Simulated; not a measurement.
**AlNH (quartet): B3LYP, r2SCAN0 over a scan of the distance N2–H3, 6-31G**

Aim: run AlNH (quartet) with these functionals over a scan of the distance N2–H3, and hold them against the top wave-function level at the same points.

The runs use an electronic-structure code, Gaussian basis; 6-31G, all electrons in the functionals.

To be run: B3LYP, r2SCAN0, at 0.804 Å; 0.941 Å; 1.028 Å; 1.121 Å; 1.256 Å; 1.403 Å; 1.663 Å; 1.867 Å; 2.249 Å; 2.727 Å; 3.574 Å.

20 further runs of the same task are left out: 6 for a known fault of the program, 12 that didn't finish, 2 set aside as unsound or not needed.

### Step 1. The system

The geometry derives from a PBE0/def2-TZVP stationary point (not a proven minimum). One bond is set to the value named and the two fragments are kept rigid.

3 atoms, charge 0, spin multiplicity 4.

Atoms are counted from 1 here; the program's logs count them from 0.

Bond lengths: Al1–N2 1.909 Å, N2–H3 1.029 Å. Angles: Al1–N2–H3 108.4°.

No dispersion term is added. B3LYP takes the VWN-RPA correlation.

The geometry shown and the zero of energy belong to the point 1.028 Å. The yardstick, FCI, and other wave-function levels (R restricted, U unrestricted, valence and pair active spaces) come from earlier runs.

### Step 2. B3LYP, 0.804 Å

Contents of in.yaml:

```yaml
crystal:
  periodic: [false, false, false]
  atoms:
    - {symbol: Al, position_ang: [0.000000, -0.036849, 0.687844]}
    - {symbol: N, position_ang: [0.000000, 0.115912, -1.215005]}
    - {symbol: H, position_ang: [0.000000, -0.624345, -1.528749]}
basis:
  gaussian: {orbitals: 6-31G}
magnetization: {spin_polarized: true, initial_magnetization: 3}
hamiltonian: {xc: {name: B3LYP}}
```

The run is started by

```sh
$ dft run in.yaml --threads 1 --pin off --events-out ev --progress --plain --max-ram 2393MiB
```

Output:

```text
Functional definition: B3LYP
  name "B3LYP"
  cite "Stephens, Devlin, Chabalowski & Frisch, J. Phys. Chem. 98, 11623 (1994) doi:10.1021/j100096a001"
  cite "Becke, Phys. Rev. A 38, 3098 (1988) doi:10.1103/PhysRevA.38.3098"
  cite "Lee, Yang & Parr, Phys. Rev. B 37, 785 (1988) doi:10.1103/PhysRevB.37.785"
  cite "Vosko, Wilk & Nusair, Can. J. Phys. 58, 1200 (1980) doi:10.1139/p80-159"
  parameter a0 = 0.2
  parameter ax = 0.72
  parameter ac = 0.81
  exchange = (1 - a0 - ax)*slater_x + ax*b88_x + a0*exact_x
  correlation = (1 - ac)*vwn_rpa_c + ac*lyp_c
302 factors; integrals over basis functions are off by at most 2.9e-4 eV
mean field evaluation 1: about -8091.4290 eV, gradient 2.9e1 eV
mean field evaluation 2: about -8068.7796 eV, gradient 6.2e1 eV
mean field evaluation 4: about -8095.7855 eV, gradient 3.1e0 eV
mean field evaluation 8: about -8095.9107 eV, gradient 5.4e-2 eV
mean field evaluation 16: about -8095.9107 eV, gradient 4.7e-5 eV
mean field evaluation 32: about -8095.7858 eV, gradient 1.3e-1 eV
mean field -8095.91072324 eV, -297.5192314737 hartree, gradient 2.0e-6 eV, S^2 3.755558; 5 other end points of the search recorded, 0 dependent functions left out
reference -8095.91090556 eV, -297.5192381736 hartree; 12, 9 occupied and 12, 15 virtual orbitals, 302 factors
Total energy: -8095.91090556 eV, -297.5192381736 hartree
```

Wall time 1.7 s (1 thread of Arm Neoverse V2, shared host).

From the report: ⟨S²⟩ of the determinant 3.756 (pure quartet: 3.75).

### Step 3. B3LYP, 0.941 Å

Contents of in.yaml:

```yaml
crystal:
  periodic: [false, false, false]
  atoms:
    - {symbol: Al, position_ang: [0.000000, -0.033822, 0.689127]}
    - {symbol: N, position_ang: [0.000000, 0.118939, -1.213722]}
    - {symbol: H, position_ang: [0.000000, -0.747456, -1.580927]}
basis:
  gaussian: {orbitals: 6-31G}
magnetization: {spin_polarized: true, initial_magnetization: 3}
hamiltonian: {xc: {name: B3LYP}}
```

The command is unchanged.

Output, cut to the lines that bear on the results:

```text
Functional definition: B3LYP
  name "B3LYP"
  cite "Stephens, Devlin, Chabalowski & Frisch, J. Phys. Chem. 98, 11623 (1994) doi:10.1021/j100096a001"
  cite "Becke, Phys. Rev. A 38, 3098 (1988) doi:10.1103/PhysRevA.38.3098"
  cite "Lee, Yang & Parr, Phys. Rev. B 37, 785 (1988) doi:10.1103/PhysRevB.37.785"
  cite "Vosko, Wilk & Nusair, Can. J. Phys. 58, 1200 (1980) doi:10.1139/p80-159"
[...]
302 factors; integrals over basis functions are off by at most 3.2e-4 eV
[...]
mean field -8097.56620689 eV, -297.5800693758 hartree, gradient 2.5e-6 eV, S^2 3.756031; 5 other end points of the search recorded, 0 dependent functions left out
reference -8097.56638664 eV, -297.5800759815 hartree; 12, 9 occupied and 12, 15 virtual orbitals, 302 factors
Total energy: -8097.56638664 eV, -297.5800759815 hartree
```

Wall time 1.7 s (1 thread of Arm Neoverse V2, shared host).

From the report: ⟨S²⟩ of the determinant 3.756 (pure quartet: 3.75).

### Step 4. B3LYP, 1.028 Å

Contents of in.yaml:

```yaml
crystal:
  periodic: [false, false, false]
  atoms:
    - {symbol: Al, position_ang: [0.000000, -0.031887, 0.689947]}
    - {symbol: N, position_ang: [0.000000, 0.120874, -1.212902]}
    - {symbol: H, position_ang: [0.000000, -0.826124, -1.614269]}
basis:
  gaussian: {orbitals: 6-31G}
magnetization: {spin_polarized: true, initial_magnetization: 3}
hamiltonian: {xc: {name: B3LYP}}
```

Same command.

Output, cut to the lines that bear on the results:

```text
Functional definition: B3LYP
  name "B3LYP"
  cite "Stephens, Devlin, Chabalowski & Frisch, J. Phys. Chem. 98, 11623 (1994) doi:10.1021/j100096a001"
  cite "Becke, Phys. Rev. A 38, 3098 (1988) doi:10.1103/PhysRevA.38.3098"
  cite "Lee, Yang & Parr, Phys. Rev. B 37, 785 (1988) doi:10.1103/PhysRevB.37.785"
  cite "Vosko, Wilk & Nusair, Can. J. Phys. 58, 1200 (1980) doi:10.1139/p80-159"
[...]
302 factors; integrals over basis functions are off by at most 2.8e-4 eV
[...]
mean field -8097.81072547 eV, -297.5890552676 hartree, gradient 4.6e-6 eV, S^2 3.756498; 5 other end points of the search recorded, 0 dependent functions left out
reference -8097.81090480 eV, -297.5890618581 hartree; 12, 9 occupied and 12, 15 virtual orbitals, 302 factors
Total energy: -8097.81090480 eV, -297.5890618581 hartree
```

Run time: 1.6 s. Hardware: 1 thread of Arm Neoverse V2, shared host.

From the report: ⟨S²⟩ of the determinant 3.756 (pure quartet: 3.75).

### Step 5. B3LYP, 1.121 Å

Contents of in.yaml:

```yaml
crystal:
  periodic: [false, false, false]
  atoms:
    - {symbol: Al, position_ang: [0.000000, -0.029844, 0.690813]}
    - {symbol: N, position_ang: [0.000000, 0.122917, -1.212036]}
    - {symbol: H, position_ang: [0.000000, -0.909208, -1.649482]}
basis:
  gaussian: {orbitals: 6-31G}
magnetization: {spin_polarized: true, initial_magnetization: 3}
hamiltonian: {xc: {name: B3LYP}}
```

Same command.

Output, cut to the lines that bear on the results:

```text
Functional definition: B3LYP
  name "B3LYP"
  cite "Stephens, Devlin, Chabalowski & Frisch, J. Phys. Chem. 98, 11623 (1994) doi:10.1021/j100096a001"
  cite "Becke, Phys. Rev. A 38, 3098 (1988) doi:10.1103/PhysRevA.38.3098"
  cite "Lee, Yang & Parr, Phys. Rev. B 37, 785 (1988) doi:10.1103/PhysRevB.37.785"
  cite "Vosko, Wilk & Nusair, Can. J. Phys. 58, 1200 (1980) doi:10.1139/p80-159"
[...]
302 factors; integrals over basis functions are off by at most 2.6e-4 eV
[...]
mean field -8097.72428879 eV, -297.5858787784 hartree, gradient 5.2e-6 eV, S^2 3.757192; 5 other end points of the search recorded, 0 dependent functions left out
reference -8097.72446836 eV, -297.5858853776 hartree; 12, 9 occupied and 12, 15 virtual orbitals, 302 factors
Total energy: -8097.72446836 eV, -297.5858853776 hartree
```

Run time: 1.7 s. Hardware: 1 thread of Arm Neoverse V2, shared host.

From the report: ⟨S²⟩ of the determinant 3.757 (pure quartet: 3.75).

From 1.028 Å: +8.3 kJ/mol.

### Step 6. B3LYP, 1.256 Å

Contents of in.yaml:

```yaml
crystal:
  periodic: [false, false, false]
  atoms:
    - {symbol: Al, position_ang: [0.000000, -0.026861, 0.692078]}
    - {symbol: N, position_ang: [0.000000, 0.125900, -1.210771]}
    - {symbol: H, position_ang: [0.000000, -1.030521, -1.700899]}
basis:
  gaussian: {orbitals: 6-31G}
magnetization: {spin_polarized: true, initial_magnetization: 3}
hamiltonian: {xc: {name: B3LYP}}
```

Same command.

Output, cut to the lines that bear on the results:

```text
Functional definition: B3LYP
  name "B3LYP"
  cite "Stephens, Devlin, Chabalowski & Frisch, J. Phys. Chem. 98, 11623 (1994) doi:10.1021/j100096a001"
  cite "Becke, Phys. Rev. A 38, 3098 (1988) doi:10.1103/PhysRevA.38.3098"
  cite "Lee, Yang & Parr, Phys. Rev. B 37, 785 (1988) doi:10.1103/PhysRevB.37.785"
  cite "Vosko, Wilk & Nusair, Can. J. Phys. 58, 1200 (1980) doi:10.1139/p80-159"
[...]
302 factors; integrals over basis functions are off by at most 2.5e-4 eV
[...]
mean field -8097.28724085 eV, -297.5698175628 hartree, gradient 8.3e-6 eV, S^2 3.758552; 5 other end points of the search recorded, 0 dependent functions left out
reference -8097.28742040 eV, -297.5698241611 hartree; 12, 9 occupied and 12, 15 virtual orbitals, 302 factors
Total energy: -8097.28742040 eV, -297.5698241611 hartree
```

Run time: 1.9 s. Hardware: 1 thread of Arm Neoverse V2, shared host.

From the report: ⟨S²⟩ of the determinant 3.759 (pure quartet: 3.75).

From 1.028 Å: +50.5 kJ/mol.

### Step 7. B3LYP, 1.403 Å

Contents of in.yaml:

```yaml
crystal:
  periodic: [false, false, false]
  atoms:
    - {symbol: Al, position_ang: [0.000000, -0.023612, 0.693454]}
    - {symbol: N, position_ang: [0.000000, 0.129149, -1.209395]}
    - {symbol: H, position_ang: [0.000000, -1.162619, -1.756886]}
basis:
  gaussian: {orbitals: 6-31G}
magnetization: {spin_polarized: true, initial_magnetization: 3}
hamiltonian: {xc: {name: B3LYP}}
```

The command is unchanged.

Output, cut to the lines that bear on the results:

```text
Functional definition: B3LYP
  name "B3LYP"
  cite "Stephens, Devlin, Chabalowski & Frisch, J. Phys. Chem. 98, 11623 (1994) doi:10.1021/j100096a001"
  cite "Becke, Phys. Rev. A 38, 3098 (1988) doi:10.1103/PhysRevA.38.3098"
  cite "Lee, Yang & Parr, Phys. Rev. B 37, 785 (1988) doi:10.1103/PhysRevB.37.785"
  cite "Vosko, Wilk & Nusair, Can. J. Phys. 58, 1200 (1980) doi:10.1139/p80-159"
[...]
302 factors; integrals over basis functions are off by at most 2.6e-4 eV
[...]
mean field -8096.67473176 eV, -297.5473082690 hartree, gradient 8.8e-6 eV, S^2 3.758394; 8 other end points of the search recorded, 0 dependent functions left out
reference -8096.67491683 eV, -297.5473150700 hartree; 12, 9 occupied and 12, 15 virtual orbitals, 302 factors
Total energy: -8096.67491683 eV, -297.5473150700 hartree
```

It took 2 s on 1 thread of Arm Neoverse V2, shared host.

From the report: ⟨S²⟩ of the determinant 3.758 (pure quartet: 3.75).

From 1.028 Å: +109.6 kJ/mol.

### Step 8. B3LYP, 1.663 Å

Contents of in.yaml:

```yaml
crystal:
  periodic: [false, false, false]
  atoms:
    - {symbol: Al, position_ang: [0.000000, -0.017867, 0.695889]}
    - {symbol: N, position_ang: [0.000000, 0.134894, -1.206960]}
    - {symbol: H, position_ang: [0.000000, -1.396260, -1.855910]}
basis:
  gaussian: {orbitals: 6-31G}
magnetization: {spin_polarized: true, initial_magnetization: 3}
hamiltonian: {xc: {name: B3LYP}}
```

Same command.

Output, cut to the lines that bear on the results:

```text
Functional definition: B3LYP
  name "B3LYP"
  cite "Stephens, Devlin, Chabalowski & Frisch, J. Phys. Chem. 98, 11623 (1994) doi:10.1021/j100096a001"
  cite "Becke, Phys. Rev. A 38, 3098 (1988) doi:10.1103/PhysRevA.38.3098"
  cite "Lee, Yang & Parr, Phys. Rev. B 37, 785 (1988) doi:10.1103/PhysRevB.37.785"
  cite "Vosko, Wilk & Nusair, Can. J. Phys. 58, 1200 (1980) doi:10.1139/p80-159"
[...]
302 factors; integrals over basis functions are off by at most 2.1e-4 eV
[...]
mean field -8096.07407525 eV, -297.5252345492 hartree, gradient 2.4e-5 eV, S^2 3.762843; 7 other end points of the search recorded, 0 dependent functions left out
reference -8096.07426541 eV, -297.5252415374 hartree; 12, 9 occupied and 12, 15 virtual orbitals, 302 factors
Total energy: -8096.07426541 eV, -297.5252415374 hartree
```

Wall time 2 s (1 thread of Arm Neoverse V2, shared host).

From the report: ⟨S²⟩ of the determinant 3.763 (pure quartet: 3.75).

From 1.028 Å: +167.6 kJ/mol.

### Step 9. B3LYP, 1.867 Å

Contents of in.yaml:

```yaml
crystal:
  periodic: [false, false, false]
  atoms:
    - {symbol: Al, position_ang: [0.000000, -0.013359, 0.697800]}
    - {symbol: N, position_ang: [0.000000, 0.139402, -1.205049]}
    - {symbol: H, position_ang: [0.000000, -1.579578, -1.933606]}
basis:
  gaussian: {orbitals: 6-31G}
magnetization: {spin_polarized: true, initial_magnetization: 3}
hamiltonian: {xc: {name: B3LYP}}
```

Same command.

Output, cut to the lines that bear on the results:

```text
Functional definition: B3LYP
  name "B3LYP"
  cite "Stephens, Devlin, Chabalowski & Frisch, J. Phys. Chem. 98, 11623 (1994) doi:10.1021/j100096a001"
  cite "Becke, Phys. Rev. A 38, 3098 (1988) doi:10.1103/PhysRevA.38.3098"
  cite "Lee, Yang & Parr, Phys. Rev. B 37, 785 (1988) doi:10.1103/PhysRevB.37.785"
  cite "Vosko, Wilk & Nusair, Can. J. Phys. 58, 1200 (1980) doi:10.1139/p80-159"
[...]
302 factors; integrals over basis functions are off by at most 2.0e-4 eV
[...]
mean field -8096.11527671 eV, -297.5267486751 hartree, gradient 1.0e-5 eV, S^2 3.775349; 5 other end points of the search recorded, 0 dependent functions left out
reference -8096.11546645 eV, -297.5267556478 hartree; 12, 9 occupied and 12, 15 virtual orbitals, 302 factors
Total energy: -8096.11546645 eV, -297.5267556478 hartree
```

Wall time 1.2 s (1 thread of Arm Neoverse V2, shared host).

From the report: ⟨S²⟩ of the determinant 3.775 (pure quartet: 3.75).

From 1.028 Å: +163.6 kJ/mol.

### Step 10. B3LYP, 2.249 Å

Contents of in.yaml:

```yaml
crystal:
  periodic: [false, false, false]
  atoms:
    - {symbol: Al, position_ang: [0.000000, -0.004917, 0.701378]}
    - {symbol: N, position_ang: [0.000000, 0.147844, -1.201471]}
    - {symbol: H, position_ang: [0.000000, -1.922851, -2.079096]}
basis:
  gaussian: {orbitals: 6-31G}
magnetization: {spin_polarized: true, initial_magnetization: 3}
hamiltonian: {xc: {name: B3LYP}}
```

Launched as before.

Output, cut to the lines that bear on the results:

```text
Functional definition: B3LYP
  name "B3LYP"
  cite "Stephens, Devlin, Chabalowski & Frisch, J. Phys. Chem. 98, 11623 (1994) doi:10.1021/j100096a001"
  cite "Becke, Phys. Rev. A 38, 3098 (1988) doi:10.1103/PhysRevA.38.3098"
  cite "Lee, Yang & Parr, Phys. Rev. B 37, 785 (1988) doi:10.1103/PhysRevB.37.785"
  cite "Vosko, Wilk & Nusair, Can. J. Phys. 58, 1200 (1980) doi:10.1139/p80-159"
[...]
302 factors; integrals over basis functions are off by at most 2.0e-4 eV
[...]
mean field -8096.15658713 eV, -297.5282668051 hartree, gradient 9.6e-6 eV, S^2 3.792201; 3 other end points of the search recorded, 0 dependent functions left out
reference -8096.15678444 eV, -297.5282740559 hartree; 12, 9 occupied and 12, 15 virtual orbitals, 302 factors
Total energy: -8096.15678444 eV, -297.5282740559 hartree
```

Run time: 0.96 s. Hardware: 1 thread of Arm Neoverse V2, shared host.

From the report: ⟨S²⟩ of the determinant 3.792 (pure quartet: 3.75).

From 1.028 Å: +159.6 kJ/mol.

### Step 11. B3LYP, 2.727 Å

Contents of in.yaml:

```yaml
crystal:
  periodic: [false, false, false]
  atoms:
    - {symbol: Al, position_ang: [0.000000, 0.005645, 0.705855]}
    - {symbol: N, position_ang: [0.000000, 0.158406, -1.196994]}
    - {symbol: H, position_ang: [0.000000, -2.352392, -2.261148]}
basis:
  gaussian: {orbitals: 6-31G}
magnetization: {spin_polarized: true, initial_magnetization: 3}
hamiltonian: {xc: {name: B3LYP}}
```

Same command.

Output, cut to the lines that bear on the results:

```text
Functional definition: B3LYP
  name "B3LYP"
  cite "Stephens, Devlin, Chabalowski & Frisch, J. Phys. Chem. 98, 11623 (1994) doi:10.1021/j100096a001"
  cite "Becke, Phys. Rev. A 38, 3098 (1988) doi:10.1103/PhysRevA.38.3098"
  cite "Lee, Yang & Parr, Phys. Rev. B 37, 785 (1988) doi:10.1103/PhysRevB.37.785"
  cite "Vosko, Wilk & Nusair, Can. J. Phys. 58, 1200 (1980) doi:10.1139/p80-159"
[...]
305 factors; integrals over basis functions are off by at most 1.8e-4 eV
[...]
mean field -8096.11806370 eV, -297.5268510950 hartree, gradient 3.6e-6 eV, S^2 3.797713; 3 other end points of the search recorded, 0 dependent functions left out
reference -8096.11827031 eV, -297.5268586879 hartree; 12, 9 occupied and 12, 15 virtual orbitals, 305 factors
Total energy: -8096.11827031 eV, -297.5268586879 hartree
```

It took 1.3 s on 1 thread of Arm Neoverse V2, shared host.

From the report: ⟨S²⟩ of the determinant 3.798 (pure quartet: 3.75).

From 1.028 Å: +163.3 kJ/mol.

### Step 12. B3LYP, 3.574 Å

Contents of in.yaml:

```yaml
crystal:
  periodic: [false, false, false]
  atoms:
    - {symbol: Al, position_ang: [0.000000, 0.024362, 0.713787]}
    - {symbol: N, position_ang: [0.000000, 0.177123, -1.189062]}
    - {symbol: H, position_ang: [0.000000, -3.113523, -2.583739]}
basis:
  gaussian: {orbitals: 6-31G}
magnetization: {spin_polarized: true, initial_magnetization: 3}
hamiltonian: {xc: {name: B3LYP}}
```

The command is unchanged.

Output, cut to the lines that bear on the results:

```text
Functional definition: B3LYP
  name "B3LYP"
  cite "Stephens, Devlin, Chabalowski & Frisch, J. Phys. Chem. 98, 11623 (1994) doi:10.1021/j100096a001"
  cite "Becke, Phys. Rev. A 38, 3098 (1988) doi:10.1103/PhysRevA.38.3098"
  cite "Lee, Yang & Parr, Phys. Rev. B 37, 785 (1988) doi:10.1103/PhysRevB.37.785"
  cite "Vosko, Wilk & Nusair, Can. J. Phys. 58, 1200 (1980) doi:10.1139/p80-159"
[...]
304 factors; integrals over basis functions are off by at most 1.1e-4 eV
[...]
mean field -8096.07670868 eV, -297.5253313259 hartree, gradient 3.0e-6 eV, S^2 3.796819; 3 other end points of the search recorded, 0 dependent functions left out
reference -8096.07693539 eV, -297.5253396577 hartree; 12, 9 occupied and 12, 15 virtual orbitals, 304 factors
Total energy: -8096.07693539 eV, -297.5253396577 hartree
```

It took 1.6 s on 1 thread of Arm Neoverse V2, shared host.

From the report: ⟨S²⟩ of the determinant 3.797 (pure quartet: 3.75).

From 1.028 Å: +167.3 kJ/mol.

### Step 13. r2SCAN0, 0.804 Å

Contents of in.yaml:

```yaml
crystal:
  periodic: [false, false, false]
  atoms:
    - {symbol: Al, position_ang: [0.000000, -0.036849, 0.687844]}
    - {symbol: N, position_ang: [0.000000, 0.115912, -1.215005]}
    - {symbol: H, position_ang: [0.000000, -0.624345, -1.528749]}
basis:
  gaussian: {orbitals: 6-31G}
magnetization: {spin_polarized: true, initial_magnetization: 3}
hamiltonian: {xc: {name: r2SCAN0}}
```

Launched as before.

Output, cut to the lines that bear on the results:

```text
Functional definition: r2SCAN0
  name "r2SCAN0"
  cite "Bursch, Neugebauer, Ehlert & Grimme, J. Chem. Phys. 156, 134105 (2022) doi:10.1063/5.0086040"
  cite "Furness, Kaplan, Ning, Perdew & Sun, J. Phys. Chem. Lett. 11, 8208 (2020) doi:10.1021/acs.jpclett.0c02405"
  cite "Furness, Kaplan, Ning, Perdew & Sun, J. Phys. Chem. Lett. 11, 9248 (2020) doi:10.1021/acs.jpclett.0c03077"
  parent r2scan
[...]
302 factors; integrals over basis functions are off by at most 2.9e-4 eV
[...]
mean field -8093.61397039 eV, -297.4348273634 hartree, gradient 1.8e-6 eV, S^2 3.759615; 2 other end points of the search recorded, 0 dependent functions left out
reference -8093.61398123 eV, -297.4348277615 hartree; 12, 9 occupied and 12, 15 virtual orbitals, 302 factors
Total energy: -8093.61398123 eV, -297.4348277615 hartree
```

Wall time 2.9 s (1 thread of Arm Neoverse V2, shared host).

From the report: ⟨S²⟩ of the determinant 3.760 (pure quartet: 3.75).

### Step 14. r2SCAN0, 0.941 Å

Contents of in.yaml:

```yaml
crystal:
  periodic: [false, false, false]
  atoms:
    - {symbol: Al, position_ang: [0.000000, -0.033822, 0.689127]}
    - {symbol: N, position_ang: [0.000000, 0.118939, -1.213722]}
    - {symbol: H, position_ang: [0.000000, -0.747456, -1.580927]}
basis:
  gaussian: {orbitals: 6-31G}
magnetization: {spin_polarized: true, initial_magnetization: 3}
hamiltonian: {xc: {name: r2SCAN0}}
```

The command is unchanged.

Output, cut to the lines that bear on the results:

```text
Functional definition: r2SCAN0
  name "r2SCAN0"
  cite "Bursch, Neugebauer, Ehlert & Grimme, J. Chem. Phys. 156, 134105 (2022) doi:10.1063/5.0086040"
  cite "Furness, Kaplan, Ning, Perdew & Sun, J. Phys. Chem. Lett. 11, 8208 (2020) doi:10.1021/acs.jpclett.0c02405"
  cite "Furness, Kaplan, Ning, Perdew & Sun, J. Phys. Chem. Lett. 11, 9248 (2020) doi:10.1021/acs.jpclett.0c03077"
  parent r2scan
[...]
302 factors; integrals over basis functions are off by at most 3.2e-4 eV
[...]
mean field -8095.23139056 eV, -297.4942664582 hartree, gradient 1.9e-6 eV, S^2 3.760397; 3 other end points of the search recorded, 0 dependent functions left out
reference -8095.23140129 eV, -297.4942668526 hartree; 12, 9 occupied and 12, 15 virtual orbitals, 302 factors
Total energy: -8095.23140129 eV, -297.4942668526 hartree
```

Wall time 3 s (1 thread of Arm Neoverse V2, shared host).

From the report: ⟨S²⟩ of the determinant 3.760 (pure quartet: 3.75).

### Step 15. r2SCAN0, 1.028 Å

Contents of in.yaml:

```yaml
crystal:
  periodic: [false, false, false]
  atoms:
    - {symbol: Al, position_ang: [0.000000, -0.031887, 0.689947]}
    - {symbol: N, position_ang: [0.000000, 0.120874, -1.212902]}
    - {symbol: H, position_ang: [0.000000, -0.826124, -1.614269]}
basis:
  gaussian: {orbitals: 6-31G}
magnetization: {spin_polarized: true, initial_magnetization: 3}
hamiltonian: {xc: {name: r2SCAN0}}
```

Launched as before.

Output, cut to the lines that bear on the results:

```text
Functional definition: r2SCAN0
  name "r2SCAN0"
  cite "Bursch, Neugebauer, Ehlert & Grimme, J. Chem. Phys. 156, 134105 (2022) doi:10.1063/5.0086040"
  cite "Furness, Kaplan, Ning, Perdew & Sun, J. Phys. Chem. Lett. 11, 8208 (2020) doi:10.1021/acs.jpclett.0c02405"
  cite "Furness, Kaplan, Ning, Perdew & Sun, J. Phys. Chem. Lett. 11, 9248 (2020) doi:10.1021/acs.jpclett.0c03077"
  parent r2scan
[...]
302 factors; integrals over basis functions are off by at most 2.8e-4 eV
[...]
mean field -8095.44761958 eV, -297.5022127280 hartree, gradient 9.4e-6 eV, S^2 3.761161; 2 other end points of the search recorded, 0 dependent functions left out
reference -8095.44763026 eV, -297.5022131204 hartree; 12, 9 occupied and 12, 15 virtual orbitals, 302 factors
Total energy: -8095.44763026 eV, -297.5022131204 hartree
```

It took 3 s on 1 thread of Arm Neoverse V2, shared host.

From the report: ⟨S²⟩ of the determinant 3.761 (pure quartet: 3.75).

(Continued in part 2 of 2.)
